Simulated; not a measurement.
# AlPH (quartet): correlated methods under varied settings at distance Al1–H3 = 1.261 Å

What do other methods and options give for AlPH (quartet) at this geometry, and how long do they take?

Program: an electronic-structure code, Gaussian basis. Level of theory: the settings change from run to run. These are calculated values, not measurements.

18 further runs of the same task are left out: 14 that didn't finish, 4 set aside as unsound or not needed.

## (1) The system

The geometry derives from a PBE0/def2-TZVP stationary point (not a proven minimum). One bond is set to the value named and the two fragments are kept rigid.

3 atoms, charge 0, spin multiplicity 4.

Atoms are counted from 1 here; the program's logs count them from 0.

Bond lengths: Al1–P2 2.386 Å, Al1–H3 1.261 Å. Angles: P2–Al1–H3 114.3°.

## (2) BCCD(T)/6-31G

in.yaml

```yaml
crystal:
  periodic: [false, false, false]
  atoms:
    - {symbol: Al, position_ang: [0.000000, -0.102375, 1.240559]}
    - {symbol: P, position_ang: [0.000000, 0.056330, -1.140390]}
    - {symbol: H, position_ang: [0.000000, 1.009496, 1.835423]}
basis:
  gaussian: {orbitals: 6-31G}
magnetization: {spin_polarized: false, initial_magnetization: 3}
hamiltonian: {xc: {name: PBE}}
correlation: {method: bccd_t, electrons: valence, diis_vectors: 12}
accuracy: high
scf: {lower_state_search: off}
```

Run with:

```
$ dft run in.yaml --threads 1 --pin off --events-out ev --progress --plain --max-ram 2393MiB
```

Output, shortened:

```text
Functional definition: PBE
  name "PBE"
  cite "Perdew, Burke & Ernzerhof, Phys. Rev. Lett. 77, 3865 (1996) doi:10.1103/PhysRevLett.77.3865"
  parent pbe
[...]
581 factors; integrals over basis functions are off by at most 2.8e-9 eV
[...]
mean field -15887.96739004 eV, -583.8720323328 hartree, gradient 1.4e-8 eV, S^2 3.750000; 0 other end points of the search recorded, 0 dependent functions left out
10 core orbitals not correlated: weight in the atoms' cores, before any rotation towards them, 1.000 or more for the frozen orbitals, at most 0.000 for the correlated occupied ones
reference -15865.75766004 eV, -583.0558398096 hartree; 6, 3 occupied and 12, 15 virtual orbitals, 581 factors
second order -1.40023553 eV of doubles, -0.20557982 eV of singles
cycle   1  -1.85955460 eV  change   -2.6e-1 eV  update   5.5e-2
[...]
cycle  25  -1.99514931 eV  change   3.2e-10 eV  update   1.1e-9
perturbative correction -0.03910911 eV, -0.0014372332 hartree
Total energy: -15867.79191846 eV, -583.1305974276 hartree
Checks for a lower state left out: stability, starts, cluster_reference, orbital_swaps, neighbouring_geometries, increment
```

Run time: 1.8 s. Hardware: 1 thread of Arm Neoverse V2, shared host.

From the report: correlation -2.0343 eV; largest double amplitude 0.04.

## (3) BCCD(T) on UHF/6-31G

in.yaml

```yaml
crystal:
  periodic: [false, false, false]
  atoms:
    - {symbol: Al, position_ang: [0.000000, -0.102375, 1.240559]}
    - {symbol: P, position_ang: [0.000000, 0.056330, -1.140390]}
    - {symbol: H, position_ang: [0.000000, 1.009496, 1.835423]}
basis:
  gaussian: {orbitals: 6-31G}
magnetization: {spin_polarized: true, initial_magnetization: 3}
correlation: {method: bccd_t, electrons: all}
output: {forces: true}
```

Same command.

Output, shortened:

```text
Functional definition: HF
  name "HF"
  cite "Fock, Z. Phys. 61, 126 (1930) doi:10.1007/BF01340294"
  parent pbe
[...]
310 factors; integrals over basis functions are off by at most 1.6e-4 eV
[...]
mean field -15866.17452460 eV, -583.0711592995 hartree, gradient 1.2e-6 eV, S^2 3.761359; 7 other end points of the search recorded, 0 dependent functions left out
determinant -15866.17452460 eV, -583.0711592995 hartree, with singles and doubles -15868.04987530 eV, -583.1400771669 hartree
determinant -15864.65588584 eV, -583.0153503548 hartree, with singles and doubles -15866.71006942 eV, -583.0908402088 hartree
determinant -15864.34488138 eV, -583.0039211514 hartree, with singles and doubles -15866.28921802 eV, -583.0753742052 hartree
determinant -15864.22851564 eV, -582.9996447893 hartree, with singles and doubles -15866.43782812 eV, -583.0808355256 hartree
reference -15866.17452460 eV, -583.0711592995 hartree; 16, 13 occupied and 12, 15 virtual orbitals, 310 factors
second order -1.41752017 eV of doubles, -0.00000000 eV of singles
cycle   1  -1.87174492 eV  change    3.6e-3 eV  update   7.4e-3
[...]
cycle  13  -1.86839654 eV  change   -7.3e-8 eV  update   3.3e-7
perturbative correction -0.04461400 eV, -0.0016395344 hartree
[...]
Total energy: -15868.08753515 eV, -583.1414611406 hartree
Atom 0 at     0.000000    -0.102375     1.240559 Å, force    -0.000000    -8.412334    -3.460709 eV/Å
Atom 1 at     0.000000     0.056330    -1.140390 Å, force    -0.000000     0.047508    -1.064829 eV/Å
Atom 2 at     0.000000     1.009496     1.835423 Å, force    -0.000000     8.364826     4.525538 eV/Å
Dipole moment:     0.000000    -0.016699     0.337660 e Å
```

It took 4.7 s on 1 thread of Arm Neoverse V2, shared host.

From the report: ⟨S²⟩ of the determinant 3.761 (pure quartet: 3.75); correlation -1.9130 eV; largest double amplitude 0.04.

## (4) CCSD(T)/6-31G

Edit in.yaml of step 3 so:

```diff
@@ -9,3 +9,5 @@
 magnetization: {spin_polarized: true, initial_magnetization: 3}
-correlation: {method: bccd_t, electrons: all}
-output: {forces: true}
+hamiltonian: {xc: {name: PBE}}
+correlation: {method: ccsd_t, electrons: all}
+accuracy: high
+scf: {lower_state_search: off}
```

The command is unchanged.

Output, shortened:

```text
Functional definition: PBE
  name "PBE"
  cite "Perdew, Burke & Ernzerhof, Phys. Rev. Lett. 77, 3865 (1996) doi:10.1103/PhysRevLett.77.3865"
  parent pbe
[...]
581 factors; integrals over basis functions are off by at most 2.8e-9 eV
[...]
mean field -15887.97834323 eV, -583.8724348554 hartree, gradient 3.9e-8 eV, S^2 3.751798; 0 other end points of the search recorded, 0 dependent functions left out
reference -15865.79602007 eV, -583.0572495148 hartree; 16, 13 occupied and 12, 15 virtual orbitals, 581 factors
second order -1.59997326 eV of doubles, -0.29931208 eV of singles
cycle   1  -2.10438924 eV  change   -2.1e-1 eV  update   5.4e-2
[...]
cycle  24  -2.24531051 eV  change   -1.7e-9 eV  update   3.0e-9
perturbative correction -0.04698029 eV, -0.0017264937 hartree
Total energy: -15868.08831086 eV, -583.1414896477 hartree
Checks for a lower state left out: stability, starts, cluster_reference, orbital_swaps, neighbouring_geometries, increment
```

Run time: 2.6 s. Hardware: 1 thread of Arm Neoverse V2, shared host.

From the report: ⟨S²⟩ of the determinant 3.752 (pure quartet: 3.75); correlation -2.2923 eV; T1 0.013; largest double amplitude 0.04. The orbitals are Kohn-Sham ones, so correlation energy and T1 don't compare with those on Hartree-Fock orbitals.

## (5) MRCISD+Q(relaxed)(5,4)/6-31G

in.yaml

```yaml
crystal:
  periodic: [false, false, false]
  atoms:
    - {symbol: Al, position_ang: [0.000000, -0.102375, 1.240559]}
    - {symbol: P, position_ang: [0.000000, 0.056330, -1.140390]}
    - {symbol: H, position_ang: [0.000000, 1.009496, 1.835423]}
basis:
  gaussian: {orbitals: 6-31G}
magnetization: {spin_polarized: false, initial_magnetization: 3}
correlation: {method: fic_mrcisd_q_relaxed, electrons: valence, active_space: {window: {electrons: 5, orbitals: 4}}}
```

Same command.

Output, shortened:

```text
Functional definition: HF
  name "HF"
  cite "Fock, Z. Phys. 61, 126 (1930) doi:10.1007/BF01340294"
  parent pbe
[...]
310 factors; integrals over basis functions are off by at most 1.6e-4 eV
[...]
mean field -15866.11471236 eV, -583.0689612403 hartree, gradient 2.8e-6 eV, S^2 3.750000; 2 other end points of the search recorded, 0 dependent functions left out
reference -15866.11471236 eV, -583.0689612403 hartree; 16, 13 occupied and 12, 15 virtual orbitals, 310 factors
state -15866.11471236 eV, -583.0689612403 hartree
contracted CI cycle   1: correlation 0.00000000 eV, 0.0000000000 hartree, residual 7.98e0 eV
contracted CI cycle   2: correlation -1.62250818 eV, -0.0596260759 hartree, residual 1.27e0 eV
contracted CI cycle   3: correlation -1.68895874 eV, -0.0620680887 hartree, residual 5.38e-1 eV
contracted CI cycle   4: correlation -1.70050724 eV, -0.0624924884 hartree, residual 2.01e-1 eV
contracted CI cycle   5: correlation -1.70223520 eV, -0.0625559897 hartree, residual 7.17e-2 eV
contracted CI cycle   6: correlation -1.70245460 eV, -0.0625640525 hartree, residual 3.03e-2 eV
contracted CI cycle   7: correlation -1.70249219 eV, -0.0625654340 hartree, residual 1.33e-2 eV
contracted CI cycle   8: correlation -1.70249971 eV, -0.0625657103 hartree, residual 4.57e-3 eV
contracted CI cycle   9: correlation -1.70250049 eV, -0.0625657389 hartree, residual 1.47e-3 eV
state -15866.11471236 eV, -583.0689612403 hartree; corrected -15867.91806511 eV, -583.1352332316 hartree
WARN: 1 active orbitals are nearly empty or full. The corrections depend on them more than the energy does, and are more stable in an active space without them
Total energy: -15867.91806511 eV, -583.1352332316 hartree
```

Run time: 0.72 s. Hardware: 1 thread of Arm Neoverse V2, shared host.

From the report: 3 determinants; active occupations 2.00, 1.00, 1.00, 1.00. The report marks this result as in doubt.

## (6) MP2 on ROHF/6-31G

Edit in.yaml of step 5 so:

```diff
@@ -9,2 +9,3 @@
 magnetization: {spin_polarized: false, initial_magnetization: 3}
-correlation: {method: fic_mrcisd_q_relaxed, electrons: valence, active_space: {window: {electrons: 5, orbitals: 4}}}
+correlation: {method: mp2, electrons: outside_noble_gas}
+output: {forces: true}
```

The command is unchanged.

Output, shortened:

```text
Functional definition: HF
  name "HF"
  cite "Fock, Z. Phys. 61, 126 (1930) doi:10.1007/BF01340294"
  parent pbe
[...]
310 factors; integrals over basis functions are off by at most 1.6e-4 eV
[...]
mean field -15866.11471236 eV, -583.0689612403 hartree, gradient 2.8e-6 eV, S^2 3.750000; 2 other end points of the search recorded, 0 dependent functions left out
[...]
10 core orbitals not correlated: weight in the atoms' cores, before any rotation towards them, 1.000 or more for the frozen orbitals, at most 0.000 for the correlated occupied ones
reference -15866.11471236 eV, -583.0689612403 hartree; 6, 3 occupied and 12, 15 virtual orbitals, 310 factors
second order -1.25563925 eV of doubles, -0.03234978 eV of singles
[...]
Total energy: -15867.40270138 eV, -583.1162939639 hartree
Atom 0 at     0.000000    -0.102375     1.240559 Å, force     0.000000    -8.296059    -3.594522 eV/Å
Atom 1 at     0.000000     0.056330    -1.140390 Å, force     0.000000     0.022740    -0.913498 eV/Å
Atom 2 at     0.000000     1.009496     1.835423 Å, force     0.000000     8.273319     4.508019 eV/Å
Dipole moment:     0.000000    -0.030227     0.393400 e Å
```

It took 0.45 s on 1 thread of Arm Neoverse V2, shared host.

## (7) BCCD(T) on ROHF/def2-SVP

Edit in.yaml of step 6 so:

```diff
@@ -7,5 +7,6 @@
 basis:
-  gaussian: {orbitals: 6-31G}
+  gaussian: {orbitals: def2-SVP, fitting: {mean_field: def2-universal-jkfit}}
 magnetization: {spin_polarized: false, initial_magnetization: 3}
-correlation: {method: mp2, electrons: outside_noble_gas}
-output: {forces: true}
+correlation: {method: bccd_t, electrons: valence}
+accuracy: high
+scf: {lower_state_search: off}
```

Launched as before.

Output, shortened:

```text
Functional definition: HF
  name "HF"
  cite "Fock, Z. Phys. 61, 126 (1930) doi:10.1007/BF01340294"
  parent pbe
[...]
274 factors; integrals over basis functions are off by at most 2.5e-1 eV
[...]
mean field -15862.77465876 eV, -582.9462165346 hartree, gradient 2.2e-8 eV, S^2 3.750000; 0 other end points of the search recorded, 0 dependent functions left out
10 core orbitals not correlated: weight in the atoms' cores, before any rotation towards them, 1.000 or more for the frozen orbitals, at most 0.000 for the correlated occupied ones
reference -15862.77465876 eV, -582.9462165346 hartree; 6, 3 occupied and 25, 28 virtual orbitals, 274 factors
second order -3.23778807 eV of doubles, -0.08478660 eV of singles
cycle   1  -3.92409542 eV  change   -6.0e-1 eV  update   6.2e-2
[...]
cycle  28  -4.13754115 eV  change  -5.2e-10 eV  update  8.7e-10
perturbative correction -0.10863639 eV, -0.0039923137 hartree
Total energy: -15867.02083630 eV, -583.1022606810 hartree
Checks for a lower state left out: stability, starts, cluster_reference, orbital_swaps, neighbouring_geometries, increment
```

Wall time 0.78 s (1 thread of Arm Neoverse V2, shared host).

From the report: correlation -4.2462 eV; largest double amplitude 0.04.

## (8) MP2 on UHF/def2-SVPD

in.yaml

```yaml
crystal:
  periodic: [false, false, false]
  atoms:
    - {symbol: Al, position_ang: [0.000000, -0.102375, 1.240559]}
    - {symbol: P, position_ang: [0.000000, 0.056330, -1.140390]}
    - {symbol: H, position_ang: [0.000000, 1.009496, 1.835423]}
basis:
  gaussian: {orbitals: def2-SVPD}
magnetization: {spin_polarized: true, initial_magnetization: 3}
correlation: {method: mp2, electrons: outside_noble_gas}
accuracy: high
scf: {lower_state_search: off}
output: {forces: true}
```

Same command.

Output, shortened:

```text
Functional definition: HF
  name "HF"
  cite "Fock, Z. Phys. 61, 126 (1930) doi:10.1007/BF01340294"
  parent pbe
[...]
952 factors; integrals over basis functions are off by at most 3.6e-9 eV
[...]
mean field -15863.09290861 eV, -582.9579120008 hartree, gradient 2.6e-8 eV, S^2 3.768149; 0 other end points of the search recorded, 0 dependent functions left out
10 core orbitals not correlated: weight in the atoms' cores, before any rotation towards them, 1.000 or more for the frozen orbitals, at most 0.000 for the correlated occupied ones
reference -15863.09290861 eV, -582.9579120008 hartree; 6, 3 occupied and 40, 43 virtual orbitals, 952 factors
second order -3.40228689 eV of doubles, -0.00000000 eV of singles
[...]
Total energy: -15866.49519550 eV, -583.0829437378 hartree
Atom 0 at     0.000000    -0.102375     1.240559 Å, force    -0.000000    -7.880575    -4.201825 eV/Å
Atom 1 at     0.000000     0.056330    -1.140390 Å, force    -0.000000    -0.034763    -0.125299 eV/Å
Atom 2 at     0.000000     1.009496     1.835423 Å, force     0.000000     7.915338     4.327124 eV/Å
Dipole moment:     0.000000    -0.002297     0.232258 e Å
Checks for a lower state left out: starts, cluster_reference, orbital_swaps, neighbouring_geometries, increment
```

Run time: 1.7 s. Hardware: 1 thread of Arm Neoverse V2, shared host.

From the report: ⟨S²⟩ of the determinant 3.768 (pure quartet: 3.75).

## (9) BCCD/6-31G

in.yaml

```yaml
crystal:
  periodic: [false, false, false]
  atoms:
    - {symbol: Al, position_ang: [0.000000, -0.102375, 1.240559]}
    - {symbol: P, position_ang: [0.000000, 0.056330, -1.140390]}
    - {symbol: H, position_ang: [0.000000, 1.009496, 1.835423]}
basis:
  gaussian: {orbitals: 6-31G}
magnetization: {spin_polarized: true, initial_magnetization: 3}
hamiltonian: {xc: {name: r2SCAN}}
correlation: {method: bccd, electrons: valence, diis_vectors: 1}
accuracy: high
```

Same command.

Output, shortened:

```text
Functional definition: r2SCAN
  name "r2SCAN"
  cite "Furness, Kaplan, Ning, Perdew & Sun, J. Phys. Chem. Lett. 11, 8208 (2020) doi:10.1021/acs.jpclett.0c02405"
  cite "Furness, Kaplan, Ning, Perdew & Sun, J. Phys. Chem. Lett. 11, 9248 (2020) doi:10.1021/acs.jpclett.0c03077"
  parent r2scan
[...]
581 factors; integrals over basis functions are off by at most 2.8e-9 eV
[...]
mean field -15894.67200729 eV, -584.1184224723 hartree, gradient 9.5e-8 eV, S^2 3.754036; 2 other end points of the search recorded, 0 dependent functions left out
10 core orbitals not correlated: weight in the atoms' cores, before any rotation towards them, 1.000 or more for the frozen orbitals, at most 0.000 for the correlated occupied ones
reference -15865.96788751 eV, -583.0635655266 hartree; 6, 3 occupied and 12, 15 virtual orbitals, 581 factors
second order -1.34701435 eV of doubles, -0.10770012 eV of singles
cycle   1  -1.70430154 eV  change   -2.5e-1 eV  update   5.4e-2
[...]
cycle  35  -1.84653921 eV  change  -8.3e-11 eV  update  8.9e-10
Total energy: -15867.81442672 eV, -583.1314245909 hartree
```

Wall time 6 s (1 thread of Arm Neoverse V2, shared host).

From the report: ⟨S²⟩ of the determinant 3.754 (pure quartet: 3.75); correlation -1.8465 eV; largest double amplitude 0.04.

## (10) CCSDT on ROHF/6-31G

in.yaml

```yaml
crystal:
  periodic: [false, false, false]
  atoms:
    - {symbol: Al, position_ang: [0.000000, -0.102375, 1.240559]}
    - {symbol: P, position_ang: [0.000000, 0.056330, -1.140390]}
    - {symbol: H, position_ang: [0.000000, 1.009496, 1.835423]}
basis:
  gaussian: {orbitals: 6-31G}
magnetization: {spin_polarized: false, initial_magnetization: 3}
correlation: {method: ccsdt, electrons: valence}
```

Same command.

Output, shortened:

```text
Functional definition: HF
  name "HF"
  cite "Fock, Z. Phys. 61, 126 (1930) doi:10.1007/BF01340294"
  parent pbe
[...]
557 factors; integrals over basis functions are off by at most 9.2e-8 eV
[...]
mean field -15866.11491966 eV, -583.0689688586 hartree, gradient 2.8e-6 eV, S^2 3.750000; 5 other end points of the search recorded, 0 dependent functions left out
determinant -15866.11491966 eV, -583.0689688586 hartree, with singles and doubles -15867.87862534 eV, -583.1337838470 hartree
determinant -15864.60131128 eV, -583.0133447765 hartree, with singles and doubles -15866.53940247 eV, -583.0845683142 hartree
determinant -15864.27847699 eV, -583.0014808351 hartree, with singles and doubles -15866.11320353 eV, -583.0689057921 hartree
determinant -15864.13639513 eV, -582.9962594233 hartree, with singles and doubles -15866.27498457 eV, -583.0748511356 hartree
10 core orbitals not correlated: weight in the atoms' cores, before any rotation towards them, 1.000 or more for the frozen orbitals, at most 0.000 for the correlated occupied ones
reference -15866.11491966 eV, -583.0689688586 hartree; 6, 3 occupied and 12, 15 virtual orbitals, 557 factors
second order -1.25565574 eV of doubles, -0.03234880 eV of singles
cycle   1  -1.58882344 eV  change   -3.0e-1 eV  update   6.2e-2
[...]
cycle  19  -1.81294251 eV  change   -4.0e-7 eV  update   4.5e-7
Total energy: -15867.92786217 eV, -583.1355932668 hartree
```

Wall time 1.6 s (1 thread of Arm Neoverse V2, shared host).

From the report: correlation -1.8129 eV; T1 0.025; largest double amplitude 0.04.

## (11) The runs in one table

Where basis and cores are those of an earlier FCI/6-31G run (-15867.9289 eV), and the state is the same kind, the miss against it is given. † marks a result that the program doubts.

| level | correlated | functions | energy (eV) | from FCI (meV) | time |
| --- | --- | --- | --- | --- | --- |
| BCCD(T)/6-31G (on PBE orbitals) | valence | 28 | -15867.7919 | 137.0 | 1.8 s |
| BCCD(T) on UHF/6-31G | all | 28 | -15868.0875 |  | 4.7 s |
| CCSD(T)/6-31G (on PBE orbitals) | all | 28 | -15868.0883 |  | 2.6 s |
| MRCISD+Q(relaxed)(5,4)/6-31G † | valence | 28 | -15867.9181 |  | 0.72 s |
| MP2 on ROHF/6-31G | outside noble gas | 28 | -15867.4027 | 526.2 | 0.45 s |
| BCCD(T) on ROHF/def2-SVP | valence | 41 | -15867.0208 |  | 0.78 s |
| MP2 on UHF/def2-SVPD | outside noble gas | 56 | -15866.4952 |  | 1.7 s |
| BCCD/6-31G (on r2SCAN orbitals) | valence | 28 | -15867.8144 | 114.5 | 6 s |
| CCSDT on ROHF/6-31G | valence | 28 | -15867.9279 | 1.0 | 1.6 s |

## (12) What came out

| quantity | value |
| --- | --- |
| runs | 9 |
| quickest | MP2 on ROHF/6-31G, 0.45 s |
| slowest | BCCD/6-31G (on r2SCAN orbitals), 6 s |

Total energies in different bases, with other cores or another treatment of relativity can't be set against each other. BCCD/6-31G (on r2SCAN orbitals) took 13 times as long as MP2 on ROHF/6-31G; the jobs differ in more than the method. Among the correlated runs with a miss given, it spans +1 to +526 meV. Cores frozen from Kohn-Sham orbitals shift the total energy.
